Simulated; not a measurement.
With r²SCAN in a plane-wave PAW code, ZnGa₂Te₄ in the tetragonal phase (I-4; Zn on 2a, Ga on 2b, Ga on 2d, Te on 8g) relaxes to a = 6.018 Å, c = 11.903 Å. Zn has 4 nearest neighbours from 2.66 Å (tetrahedral); Ga on 2b has 4 nearest neighbours from 2.64 Å (tetrahedral); Ga on 2d has 4 nearest neighbours from 2.64 Å (tetrahedral); Te has 3 nearest neighbours from 2.64 Å (trigonal pyramidal). Its formation energy from the elements is -471 meV/atom, with no fitted shifts.

The Kohn–Sham gap is 1.49 eV (indirect). The valence maximum lies at Γ and the conduction minimum at M.

Measured, for comparison: gap (eV) 1.35 [temperature not stated; phase assumed; as given in Sangtae Kim, Miso Lee, Changho Hong et al., Scientific Data (2020), doi:10.1038/s41597-020-00723-8] against 1.49 (no spin–orbit coupling). The calculation is for a static lattice.

The first step of the workflow began from a Materials Project structure, measured or hypothetical; the Crystallography Open Database copy checked does not list it. Whether it is the stable phase at ambient conditions was not checked. Symmetry was held in the r²SCAN relaxation; whether a distortion lowers the energy is not shown. The references are the lowest solids computed at this level, not always the standard phases. Spin–orbit coupling is left out wherever it is not named.

Potentials: the earlier of the program's two PAW sets. The files were generated under PBE; for other functionals the program regenerates the frozen cores, and for LDA and PBEsol the local potential too.
